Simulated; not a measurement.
PtS$_{2}$:
```cif
data_PtS2
_chemical_formula_sum 'Pt1 S2'
_space_group_name_H-M_alt 'P-3m1'
_space_group_IT_number 164
_space_group_name_Hall '-P 3 2"'
_cell_length_a 3.56220
_cell_length_b 3.56220
_cell_length_c 4.52753
_cell_angle_alpha 90.000
_cell_angle_beta 90.000
_cell_angle_gamma 120.000
loop_
_atom_site_label
_atom_site_type_symbol
_atom_site_symmetry_multiplicity
_atom_site_Wyckoff_symbol
_atom_site_fract_x
_atom_site_fract_y
_atom_site_fract_z
_atom_site_occupancy
Pt1 Pt 1 a 0.00000 0.00000 0.00000 1
S1 S 2 d 0.33333 0.66667 0.26221 1
```

Relaxed with LDA.

Problem. Decompose the optical modes at the zone centre into irreducible representations, and say which are infrared and Raman allowed.

Solution. Point group -3m: Γ_opt = A1g + A2u + Eg + Eu. Infrared: A2u, Eu. Raman: A1g, Eg.

Problem. Assign frequencies (DFPT, the unnamed program at the LDA level (PAW)).

Solution. Eg 296, Eu 313, A2u 322, A1g 337 cm⁻¹.

The LDA relaxation kept the symmetry of its start; phonons on a q-mesh show no instability. The run is not spin-polarised. A crystal of weakly bound layers computed without a dispersion correction: the cell and the soft elastic constants depend strongly on that. The measured gap is 0.70 eV (bulk, cited; temperature not stated; as given in Two-dimensional noble-metal chalcogenides and phosphochalcogenides, Angew. Chem. Int. Ed. (2020), anie201914886, PMC7463173), which this level misses. As this level gives no gap, phonon frequencies hold no LO–TO term and depend on the k-mesh and smearing (Fermi–Dirac, 0.1 eV here). Spin–orbit coupling is left out wherever it is not named.

Potentials: the later of the program's two PAW sets.
